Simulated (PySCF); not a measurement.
**OCS (carbonyl sulfide) at BLYP/def2-TZVP**

What is the vertical ionisation energy of OCS (carbonyl sulfide) at BLYP/def2-TZVP? 

The calculation is run with PySCF 2.14.0.

1 further run of the same task is left out (set aside as unsound or not needed).

**What was measured.**

From NIST CCCBDB, for the gas: dipole moment 0.71 D.

How close the calculation comes is told below.

### 1 Starting point

The species is OCS (3 atoms), meant as a singlet with charge 0. SMILES: `O=C=S`. The shape is that of a PBE0-D4/def2-TZVP optimisation.

Bond lengths: O1–C2 1.152 Å, C2–S3 1.558 Å. Angles: O1–C2–S3 180.0°.

### 2 The energy at BLYP/def2-TZVP

Contents of geometry.xyz:

```xyz
3
COS
O      0.921990     0.684410     0.582150
C      0.096740     0.071800     0.061080
S     -1.018720    -0.756210    -0.643230
```

Contents of input.py:

```python
from pyscf import gto, dft

mol = gto.M(
    atom='geometry.xyz',
    verbose=4,
    max_memory=1860,
    basis='def2-tzvp',
    spin=0,
)

myscf = dft.RKS(mol)
myscf.xc = 'blyp'
myscf.grids.level = 5
myscf.conv_tol = 1e-10
myscf.kernel()
if not myscf.converged:
    myscf = myscf.newton().run(myscf.mo_coeff, myscf.mo_occ)

etot = myscf.e_tot
print('E = %.10f Eh' % etot)
```

Run with:

```console
OMP_NUM_THREADS=1 python input.py
```

Log:

```text
PySCF version 2.14.0

[INPUT] num. atoms = 3
[INPUT] num. electrons = 30
[INPUT] charge = 0
[INPUT] spin (= nelec alpha-beta = 2S) = 0
[INPUT] symmetry False subgroup None
[INPUT] Mole.unit = angstrom
[INPUT] Symbol           X                Y                Z      unit          X                Y                Z       unit  Magmom
[INPUT]  1 O      0.921990000000   0.684410000000   0.582150000000 AA    1.742308589588   1.293347456914   1.100104063416 Bohr   0.0
[INPUT]  2 C      0.096740000000   0.071800000000   0.061080000000 AA    0.182812105290   0.135682335744   0.115424471688 Bohr   0.0
[INPUT]  3 S     -1.018720000000  -0.756210000000  -0.643230000000 AA   -1.925101797617  -1.429029792657  -1.215528535104 Bohr   0.0

nuclear repulsion = 79.6549959314454
number of shells = 35
number of NR pGTOs = 155
number of NR cGTOs = 99
basis = def2-tzvp
ecp = {}

[... 57 lines left out ...]
converged SCF energy = -511.595234462156
E = -511.5952344622 Eh
```

Wall time 9.3 s (1 thread of Arm Neoverse V2, shared host); peak memory 0.48 GiB.

### 3 The doublet cation

Contents of job.py:

```python
from pyscf import gto, dft

mol = gto.Mole()
mol.atom = 'O 0.921990 0.684410 0.582150; C 0.096740 0.071800 0.061080; S -1.018720 -0.756210 -0.643230'
mol.max_memory = 1860
mol.spin = 1
mol.verbose = 3
mol.charge = 1
mol.basis = 'def2-tzvp'
mol.build()

mf = dft.UKS(mol)
mf.xc = 'blyp'
mf.grids.level = 5
mf.conv_tol = 1e-10
mf.kernel()
if not mf.converged:
    mf = mf.newton().run(mf.mo_coeff, mf.mo_occ)

e_tot = mf.e_tot
print('Final energy', e_tot)
```

Run with:

```console
OMP_NUM_THREADS=1 python job.py
```

Log:

```text
WARN: HOMO -0.29831512138889 >= LUMO -0.298315121388886

converged SCF energy = -511.188473750598  <S^2> = 0.75584278  2S+1 = 2.0058343
Final energy -511.18847375059846
```

Run time: 19 s. Hardware: 1 thread of Arm Neoverse V2, shared host; peak memory 0.49 GiB.

### 4 Summary of results

At BLYP/def2-TZVP:

| quantity | value |
| --- | --- |
| singlet OCS: total energy | -511.59523 Eh |
| singlet OCS: dipole moment | 0.72 D |
| singlet OCS: HOMO energy | -7.26 eV |
| singlet OCS: LUMO energy | -1.67 eV |
| singlet OCS: HOMO–LUMO gap | 5.59 eV |
| doublet cation: total energy | -511.18847 Eh |
| doublet cation: HOMO energy (highest over α and β) | -15.14 eV |
| doublet cation: LUMO energy (lowest over α and β) | -14.88 eV |
| doublet cation: ⟨S²⟩ | 0.756 |
| vertical ionisation energy (to the doublet cation) | 11.069 eV |

What this shows: Removing an electron at fixed nuclei costs 11.07 eV (255 kcal/mol). The negative HOMO energy of the first species, 7.26 eV, lies 3.80 eV below that difference. Mulliken charges (singlet OCS) run from -0.16 on S3 to +0.24 on C2; they depend strongly on the basis. At BLYP/def2-TZVP: Experiment gives 0.71 D for the dipole moment (NIST CCCBDB), so the computed value is 0.01 D (1.5 %) too high. Mulliken charges (doublet cation) run from +0.17 on O1 to +0.45 on S3; they depend strongly on the basis.
